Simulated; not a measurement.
TiPbO3 in space group P4mm (No. 99; Ti on 1b, Pb on 1a, O on 2c, O on 1b), PBE in a plane-wave PAW code, all energies at zero smearing, with the estimated change up to a 700 eV cutoff added, with one set of potentials and settings (totals compare only within such a set). Cell of 5 atoms (1 Ti, 1 Pb, 3 O): -16112.577 eV.

```
element                            reference phase  E (eV/atom)
-------  -----------------------------------------  -----------
Ti                     P6/mmm, 3 atoms in the cell   -2499.6739
Pb                      Fm-3m, 1 atoms in the cell  -11906.4191
O        C2/m, 4 atoms in the cell, spin-polarised    -565.0000
```

Formation energy per atom, worked out: (-16112.577 − 1×(-2499.6739) − 1×(-11906.4191) − 3×(-565.0000))/5 = -2.297 eV/atom (-222 kJ per mol of atoms), at 0 K, without zero-point energy or fitted corrections.

Measured, for comparison: ΔH_f (eV/atom) -2.48 [room temperature; 298 K; as given in arXiv:1811.08952] against -2.30. The calculation is for a static lattice.

Its axis ratio c/a = 1.24 departs by over 6 % from that of the usual cell of this phase: another minimum, or an error of the functional. The cell was relaxed with PBE under the symmetry of its start; its stability against distortions is not shown here. The run is not spin-polarised. The references are the lowest solids computed at this level, not always the standard phases (solids in place of the gases). Scalar-relativistic: spin–orbit coupling is off unless named, which matters more the heavier the elements.

Potentials: the later of the program's two PAW sets.
